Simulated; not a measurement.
# CSF (doublet): one geometry, many settings at a displaced geometry (v1)

Aim: run CSF (doublet) at one geometry under a spread of methods and options, and see what each costs and gives.

The runs use an electronic-structure code, Gaussian basis; the settings change from run to run.

26 further runs of the same task are left out: 11 that didn't finish, 15 set aside as unsound or not needed.

### 1 The system

The geometry is a PBE0/def2-TZVP stationary point (not a proven minimum) with its atoms shifted at random (size 0.040 Å).

3 atoms, charge 0, spin multiplicity 2.

Atoms are counted from 1 here; the program's logs count them from 0.

Bond lengths: F1–C2 1.298 Å, C2–S3 1.594 Å. Angles: F1–C2–S3 135.5°.

### 2 NEVPT2(5,4)/cc-pVDZ

Contents of in.yaml:

```yaml
crystal:
  periodic: [false, false, false]
  atoms:
    - {symbol: F, position_ang: [-0.023801, -0.185310, 1.578730]}
    - {symbol: C, position_ang: [-0.024634, 0.416299, 0.428611]}
    - {symbol: S, position_ang: [0.023330, -0.046139, -1.095938]}
basis:
  gaussian: {orbitals: cc-pVDZ}
magnetization: {spin_polarized: false, initial_magnetization: 1}
correlation: {method: sc_nevpt2, electrons: outside_noble_gas, active_space: {window: {electrons: 5, orbitals: 4}, states: [{multiplicity: 2, weights: [1, 1, 1]}, {multiplicity: 4, weights: [1]}]}}
accuracy: high
scf: {lower_state_search: off}
```

Launch:

```console
dft run in.yaml --threads 1 --pin off --events-out ev --progress --plain --max-ram 2393MiB
```

Standard output:

```text
Functional definition: HF
  name "HF"
  cite "Fock, Z. Phys. 61, 126 (1930) doi:10.1007/BF01340294"
  parent pbe
  exchange = exact_x
  correlation = 0
these checks for a lower state are left out or cut short: stability, starts, cluster_reference, orbital_swaps, neighbouring_geometries, increment
926 factors; integrals over basis functions are off by at most 3.4e-9 eV
mean field evaluation 1: about -14549.8815 eV, gradient 2.1e1 eV
mean field evaluation 2: about -14549.8882 eV, gradient 2.1e1 eV
mean field evaluation 4: about -14551.2169 eV, gradient 3.8e0 eV
mean field evaluation 8: about -14551.3316 eV, gradient 5.5e-1 eV
mean field evaluation 16: about -14551.3386 eV, gradient 6.3e-7 eV
mean field -14551.33861949 eV, -534.7518310148 hartree, gradient 1.9e-8 eV, S^2 0.750000; 0 other end points of the search recorded, 0 dependent functions left out
reference -14551.33861949 eV, -534.7518310148 hartree; 16, 15 occupied and 30, 31 virtual orbitals, 926 factors
state -14552.14172801 eV, -534.7813447084 hartree
state -14550.24663569 eV, -534.7117013502 hartree
state -14548.32826789 eV, -534.6412026339 hartree
state -14552.14172801 eV, -534.7813447084 hartree; corrected -14562.97415418 eV, -535.1794290277 hartree
state -14550.24663569 eV, -534.7117013502 hartree; corrected -14560.93841586 eV, -535.1046170243 hartree
state -14548.32826789 eV, -534.6412026339 hartree; corrected -14559.07531386 eV, -535.0361492886 hartree
state -14548.75103858 eV, -534.6567391703 hartree
state -14548.75103858 eV, -534.6567391703 hartree; corrected -14559.07358505 eV, -535.0360857560 hartree
Total energy: -14560.51536724 eV, -535.0890702742 hartree
Checks for a lower state left out: stability, starts, cluster_reference, orbital_swaps, neighbouring_geometries, increment
```

Wall time 4.3 s (1 thread of AMD EPYC, shared host).

From the report: 12 determinants; active occupations (of the averaged states) 1.74, 1.63, 1.00, 0.63.

### 3 BCCD/cc-pVDZ

Contents of in.yaml:

```yaml
crystal:
  periodic: [false, false, false]
  atoms:
    - {symbol: F, position_ang: [-0.023801, -0.185310, 1.578730]}
    - {symbol: C, position_ang: [-0.024634, 0.416299, 0.428611]}
    - {symbol: S, position_ang: [0.023330, -0.046139, -1.095938]}
basis:
  gaussian: {orbitals: cc-pVDZ, fitting: {mean_field: def2-universal-jkfit}}
magnetization: {spin_polarized: false, initial_magnetization: 1}
hamiltonian: {xc: {name: r2SCAN}}
correlation: {method: bccd, electrons: valence}
output: {forces: true}
```

Same command.

Standard output:

```text
Functional definition: r2SCAN
  name "r2SCAN"
  cite "Furness, Kaplan, Ning, Perdew & Sun, J. Phys. Chem. Lett. 11, 8208 (2020) doi:10.1021/acs.jpclett.0c02405"
  cite "Furness, Kaplan, Ning, Perdew & Sun, J. Phys. Chem. Lett. 11, 9248 (2020) doi:10.1021/acs.jpclett.0c03077"
  parent r2scan
  parameter k0 = 0.174
  parameter k1 = 0.065
  parameter a1 = 4.9479
  exchange = r2scan_x(k0 = k0, k1 = k1, a1 = a1)
  correlation = r2scan_c
280 factors; integrals over basis functions are off by at most 1.8e-1 eV
mean field evaluation 1: about -14583.4922 eV, gradient 1.8e1 eV
mean field evaluation 2: about -14583.4930 eV, gradient 1.8e1 eV
mean field evaluation 4: about -14583.9330 eV, gradient 1.2e1 eV
mean field evaluation 8: about -14584.4210 eV, gradient 1.5e-1 eV
mean field evaluation 16: about -14584.4210 eV, gradient 6.2e-6 eV
mean field -14584.42099399 eV, -535.9675858536 hartree, gradient 6.9e-6 eV, S^2 0.750000; 0 other end points of the search recorded, 0 dependent functions left out
mean field evaluation 32: about -14549.4222 eV, gradient 8.3e0 eV
7 core orbitals not correlated: weight in the atoms' cores, before any rotation towards them, 1.000 or more for the frozen orbitals, at most 0.000 for the correlated occupied ones
reference -14550.71968651 eV, -534.7290856473 hartree; 9, 8 occupied and 30, 31 virtual orbitals, 280 factors
second order -12.50942443 eV of doubles, -0.52680181 eV of singles
cycle   1  -12.07673858 eV  change    9.3e-1 eV  update   1.4e-1
cycle   2  -12.58122510 eV  change   -5.0e-1 eV  update   7.3e-2
cycle   3  -12.68404926 eV  change   -1.0e-1 eV  update   1.7e-2
cycle   4  -12.69881804 eV  change   -1.5e-2 eV  update   7.4e-3
cycle   5  -12.69961582 eV  change   -8.0e-4 eV  update   4.1e-3
cycle   6  -12.69751305 eV  change    2.1e-3 eV  update   2.0e-3
cycle   7  -12.69684879 eV  change    6.6e-4 eV  update   9.7e-4
cycle   8  -12.69695831 eV  change   -1.1e-4 eV  update   5.2e-4
cycle   9  -12.69716468 eV  change   -2.1e-4 eV  update   2.9e-4
cycle  10  -12.69706314 eV  change    1.0e-4 eV  update   1.5e-4
cycle  11  -12.69702497 eV  change    3.8e-5 eV  update   7.1e-5
cycle  12  -12.69705184 eV  change   -2.7e-5 eV  update   3.0e-5
cycle  13  -12.69703596 eV  change    1.6e-5 eV  update   1.3e-5
cycle  14  -12.69704639 eV  change   -1.0e-5 eV  update   6.4e-6
cycle  15  -12.69704150 eV  change    4.9e-6 eV  update   3.1e-6
cycle  16  -12.69704281 eV  change   -1.3e-6 eV  update   1.9e-6
cycle  17  -12.69704314 eV  change   -3.3e-7 eV  update   1.2e-6
the calculation of the forces begins
Total energy: -14563.41672965 eV, -535.1956933763 hartree
Atom 0 at    -0.023801    -0.185310     1.578730 Å, force     0.014908    -0.552286     0.335967 eV/Å
Atom 1 at    -0.024634     0.416299     0.428611 Å, force    -0.023270     0.810305    -0.421837 eV/Å
Atom 2 at     0.023330    -0.046139    -1.095938 Å, force     0.008362    -0.258020     0.085869 eV/Å
Dipole moment:     0.001590    -0.043321     0.004958 e Å
```

Wall time 23 s (1 thread of AMD EPYC, shared host).

From the report: correlation -12.6970 eV; largest double amplitude 0.11.

### 4 BCCD(T)/cc-pVDZ

Contents of in.yaml:

```yaml
crystal:
  periodic: [false, false, false]
  atoms:
    - {symbol: F, position_ang: [-0.023801, -0.185310, 1.578730]}
    - {symbol: C, position_ang: [-0.024634, 0.416299, 0.428611]}
    - {symbol: S, position_ang: [0.023330, -0.046139, -1.095938]}
basis:
  gaussian: {orbitals: cc-pVDZ}
magnetization: {spin_polarized: true, initial_magnetization: 1}
hamiltonian: {xc: {name: PBE0}}
correlation: {method: bccd_t, electrons: outside_noble_gas}
output: {forces: true}
```

Same command.

Standard output:

```text
Functional definition: PBE0
  name "PBE0"
  cite "Adamo & Barone, J. Chem. Phys. 110, 6158 (1999) doi:10.1063/1.478522"
  cite "Perdew, Burke & Ernzerhof, Phys. Rev. Lett. 77, 3865 (1996) doi:10.1103/PhysRevLett.77.3865"
  parent pbe
  parameter a = 0.25
  parameter kappa = 0.804
  parameter beta = 0.06672455060314922
  exchange = (1 - a)*pbe_x(kappa = kappa, mu = beta*pi^2/3) + a*exact_x
  correlation = pbe_c(beta = beta)
455 factors; integrals over basis functions are off by at most 8.1e-4 eV
mean field evaluation 1: about -14578.6314 eV, gradient 9.7e0 eV
mean field evaluation 2: about -14578.7549 eV, gradient 9.6e0 eV
mean field evaluation 4: about -14579.0763 eV, gradient 4.8e0 eV
mean field evaluation 8: about -14579.2099 eV, gradient 2.1e-1 eV
mean field evaluation 16: about -14579.2109 eV, gradient 1.1e-3 eV
mean field -14579.21093163 eV, -535.7761195934 hartree, gradient 2.8e-6 eV, S^2 0.758470; 0 other end points of the search recorded, 0 dependent functions left out
7 core orbitals not correlated: weight in the atoms' cores, before any rotation towards them, 1.000 or more for the frozen orbitals, at most 0.000 for the correlated occupied ones
reference -14550.98779055 eV, -534.7389382888 hartree; 9, 8 occupied and 30, 31 virtual orbitals, 455 factors
second order -12.30536921 eV of doubles, -0.36010103 eV of singles
cycle   1  -11.86152493 eV  change    7.8e-1 eV  update   1.4e-1
cycle   2  -12.32307038 eV  change   -4.6e-1 eV  update   6.6e-2
cycle   3  -12.42274675 eV  change   -1.0e-1 eV  update   1.6e-2
cycle   4  -12.43448461 eV  change   -1.2e-2 eV  update   6.3e-3
cycle   5  -12.43441062 eV  change    7.4e-5 eV  update   3.2e-3
cycle   6  -12.43319785 eV  change    1.2e-3 eV  update   1.6e-3
cycle   7  -12.43309684 eV  change    1.0e-4 eV  update   8.7e-4
cycle   8  -12.43333944 eV  change   -2.4e-4 eV  update   4.5e-4
cycle   9  -12.43357167 eV  change   -2.3e-4 eV  update   2.6e-4
cycle  10  -12.43350046 eV  change    7.1e-5 eV  update   1.4e-4
cycle  11  -12.43346421 eV  change    3.6e-5 eV  update   6.7e-5
cycle  12  -12.43348209 eV  change   -1.8e-5 eV  update   2.9e-5
cycle  13  -12.43346595 eV  change    1.6e-5 eV  update   1.3e-5
cycle  14  -12.43347511 eV  change   -9.2e-6 eV  update   6.8e-6
cycle  15  -12.43346866 eV  change    6.5e-6 eV  update   3.7e-6
cycle  16  -12.43346903 eV  change   -3.7e-7 eV  update   2.1e-6
cycle  17  -12.43346820 eV  change    8.3e-7 eV  update   1.3e-6
cycle  18  -12.43346799 eV  change    2.1e-7 eV  update   7.2e-7
perturbative correction -0.50464823 eV, -0.0185454803 hartree
the calculation of the forces begins
Total energy: -14563.92590676 eV, -535.2144052899 hartree
Atom 0 at    -0.023801    -0.185310     1.578730 Å, force     0.015696    -0.731994     0.652110 eV/Å
Atom 1 at    -0.024634     0.416299     0.428611 Å, force    -0.039790     1.148456    -0.251298 eV/Å
Atom 2 at     0.023330    -0.046139    -1.095938 Å, force     0.024095    -0.416461    -0.400812 eV/Å
Dipole moment:     0.002049    -0.055597     0.005927 e Å
```

It took 26 s on 1 thread of AMD EPYC, shared host.

From the report: ⟨S²⟩ of the determinant 0.758 (pure doublet: 0.75); correlation -12.9381 eV; largest double amplitude 0.11.

### 5 HF/6-31G

Contents of in.yaml:

```yaml
crystal:
  periodic: [false, false, false]
  atoms:
    - {symbol: F, position_ang: [-0.023801, -0.185310, 1.578730]}
    - {symbol: C, position_ang: [-0.024634, 0.416299, 0.428611]}
    - {symbol: S, position_ang: [0.023330, -0.046139, -1.095938]}
basis:
  gaussian: {orbitals: 6-31G}
magnetization: {spin_polarized: false, initial_magnetization: 1}
hamiltonian: {xc: hf}
output: {orbitals: {seedname: orbitals}}
```

Launched as before.

Standard output:

```text
Functional definition: HF
  name "HF"
  cite "Fock, Z. Phys. 61, 126 (1930) doi:10.1007/BF01340294"
  parent pbe
  exchange = exact_x
  correlation = 0
342 factors; integrals over basis functions are off by at most 1.6e-4 eV
mean field evaluation 1: about -14546.1393 eV, gradient 2.2e1 eV
mean field evaluation 2: about -14546.3146 eV, gradient 2.3e1 eV
mean field evaluation 4: about -14548.0783 eV, gradient 3.6e0 eV
mean field evaluation 8: about -14548.1930 eV, gradient 1.1e0 eV
mean field evaluation 16: about -14548.2166 eV, gradient 3.8e-5 eV
mean field -14548.21663198 eV, -534.6371000898 hartree, gradient 3.8e-5 eV, S^2 0.750000; 0 other end points of the search recorded, 0 dependent functions left out
reference -14548.21663198 eV, -534.6371000898 hartree; 16, 15 occupied and 15, 16 virtual orbitals, 342 factors
Total energy: -14548.21663198 eV, -534.6371000898 hartree
```

It took 0.67 s on 1 thread of AMD EPYC, shared host.

### 6 BCCD on ROHF/6-31G*

in.yaml, as its differences from that of step 5:

```diff
@@ -7,5 +7,4 @@
 basis:
-  gaussian: {orbitals: 6-31G}
+  gaussian: {orbitals: "6-31G*"}
 magnetization: {spin_polarized: false, initial_magnetization: 1}
-hamiltonian: {xc: hf}
-output: {orbitals: {seedname: orbitals}}
+correlation: {method: bccd, electrons: outside_noble_gas}
```

Launched as before.

Standard output:

```text
Functional definition: HF
  name "HF"
  cite "Fock, Z. Phys. 61, 126 (1930) doi:10.1007/BF01340294"
  parent pbe
  exchange = exact_x
  correlation = 0
438 factors; integrals over basis functions are off by at most 9.7e-4 eV
mean field evaluation 1: about -14548.9167 eV, gradient 2.2e1 eV
mean field evaluation 2: about -14548.9540 eV, gradient 2.2e1 eV
mean field evaluation 4: about -14550.4455 eV, gradient 3.8e0 eV
mean field evaluation 8: about -14550.5514 eV, gradient 1.1e0 eV
mean field evaluation 16: about -14550.5716 eV, gradient 9.1e-6 eV
mean field evaluation 32: about -14546.1671 eV, gradient 1.9e1 eV
mean field evaluation 64: about -14546.9462 eV, gradient 1.9e-2 eV
mean field evaluation 96: about -14546.9460 eV, gradient 1.3e-1 eV
mean field -14550.57163949 eV, -534.7236450197 hartree, gradient 9.1e-6 eV, S^2 0.750000; 1 other end points of the search recorded, 0 dependent functions left out
mean field evaluation 128: about -14549.8514 eV, gradient 7.0e0 eV
mean field evaluation 160: about -14550.7730 eV, gradient 4.6e-1 eV
determinant -14550.57163949 eV, -534.7236450197 hartree, with singles and doubles -14562.10518750 eV, -535.1474950914 hartree
determinant -14548.29597957 eV, -534.6400160601 hartree, with singles and doubles -14560.07060035 eV, -535.0727253925 hartree
7 core orbitals not correlated: weight in the atoms' cores, before any rotation towards them, 1.000 or more for the frozen orbitals, at most 0.000 for the correlated occupied ones
reference -14550.57163949 eV, -534.7236450197 hartree; 9, 8 occupied and 33, 34 virtual orbitals, 438 factors
second order -11.01535619 eV of doubles, -0.07503593 eV of singles
cycle   1  -11.47997781 eV  change    5.4e-2 eV  update   2.9e-2
cycle   2  -11.47659606 eV  change    3.4e-3 eV  update   1.1e-2
cycle   3  -11.48170163 eV  change   -5.1e-3 eV  update   3.6e-3
cycle   4  -11.47882103 eV  change    2.9e-3 eV  update   2.0e-3
cycle   5  -11.47735234 eV  change    1.5e-3 eV  update   1.2e-3
cycle   6  -11.47868381 eV  change   -1.3e-3 eV  update   5.6e-4
cycle   7  -11.47813940 eV  change    5.4e-4 eV  update   2.6e-4
cycle   8  -11.47809292 eV  change    4.6e-5 eV  update   1.1e-4
cycle   9  -11.47803260 eV  change    6.0e-5 eV  update   4.7e-5
cycle  10  -11.47802790 eV  change    4.7e-6 eV  update   2.2e-5
cycle  11  -11.47802468 eV  change    3.2e-6 eV  update   9.2e-6
Total energy: -14562.04966417 eV, -535.1454546466 hartree
```

Run time: 11 s. Hardware: 1 thread of AMD EPYC, shared host.

From the report: correlation -11.4780 eV; largest double amplitude 0.11.

(Continued in part 2 of 2.)
